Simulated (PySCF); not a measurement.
Zinc-blende GaP: Hartree–Fock at its full settings (GTH-HF pseudopotentials, correlation-consistent Gaussian bases up to quadruple zeta, k meshes up to 4×4×4, combined additively) and at cheaper ones, in a cell of 2 atoms. The cores differ too: the GTH-DZVP and GTH-SZV rows use GTH-PADE pseudopotentials, which were made for LDA, and the 6-31G* and STO-3G rows are all-electron and non-relativistic. The shifts therefore aren't due to basis and k mesh alone.

| level and setting | equilibrium lattice constant a (Å) | bulk modulus B0 (GPa) |
|---|---|---|
| Hartree–Fock (PySCF) | 5.544 | 94.0 |
| Hartree–Fock/6-31G* (2×2×2 k mesh) (PySCF) | 5.644 | 90.5 |
| Hartree–Fock/GTH-DZVP (2×2×2 k mesh) (PySCF) | 5.475 | 102 |
| Hartree–Fock/GTH-SZV (2×2×2 k mesh) (PySCF) | 5.586 | 95.6 |
| Hartree–Fock/STO-3G (2×2×2 k mesh) (PySCF) | … | … |

Q: Estimate the withheld entries.

A: 
- Hartree–Fock/STO-3G (2×2×2 k mesh) (PySCF), equilibrium lattice constant a (Å): 5.282
- Hartree–Fock/STO-3G (2×2×2 k mesh) (PySCF), bulk modulus B0 (GPa): 147

Largest shifts from the full settings: lattice constant a -4.73 % (Hartree–Fock/STO-3G (2×2×2 k mesh)), against a difference of +1.93 % of the full result from the reference 5.439 Å (measured, static lattice: zero-point anharmonic expansion removed; as tabulated in Mejia-Rodriguez and Trickey (2018), arXiv:1807.09216); bulk modulus +56 % (Hartree–Fock/STO-3G (2×2×2 k mesh)), against a difference of +4.9 % of the full result from the reference 89.6 GPa (measured, 0 K value with the zero-point phonon effect removed; as tabulated in Mejia-Rodriguez and Trickey (2018), arXiv:1807.09216).

The full settings aren't shown to be converged themselves.

Run with cheap settings on purpose, which may leave them unconverged: Hartree–Fock/6-31G* (2×2×2 k mesh), Hartree–Fock/GTH-DZVP (2×2×2 k mesh), Hartree–Fock/GTH-SZV (2×2×2 k mesh), Hartree–Fock/STO-3G (2×2×2 k mesh).
